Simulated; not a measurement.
Values for one crystal, relaxed and computed with plane-wave PAW PBE; other levels are named.

| Property | Value |
|---|---|
| Volume per atom | 29.99 Å³ |
| Electronic character | no gap, with almost no states at the Fermi level (zero-gap or semimetallic) |
| Density of states at the Fermi level | 0.00 states/eV per atom (mean over ±0.08 eV) |
| Formation energy from the elements (no fitted shifts) | -0.17 eV/atom |

Which of these materials gives this?
A) GaSb, zinc blende
B) TaAs, I4_1md (Ta on 4a, As on 4a)
C) HfC, rock salt
D) SiGe, CsCl type

A, GaSb, zinc blende

Space group F-43m (zinc blende). The cell was relaxed with PBE under the symmetry of its start. The measured gap is 0.84 eV (E0, Γ; static lattice; as given in arXiv:2302.06325), which this level misses. The references are the lowest solids computed at this level, not always the standard phases. Scalar-relativistic: spin–orbit coupling is off unless named, which matters more the heavier the elements.

Potentials: the later of the program's two PAW sets.
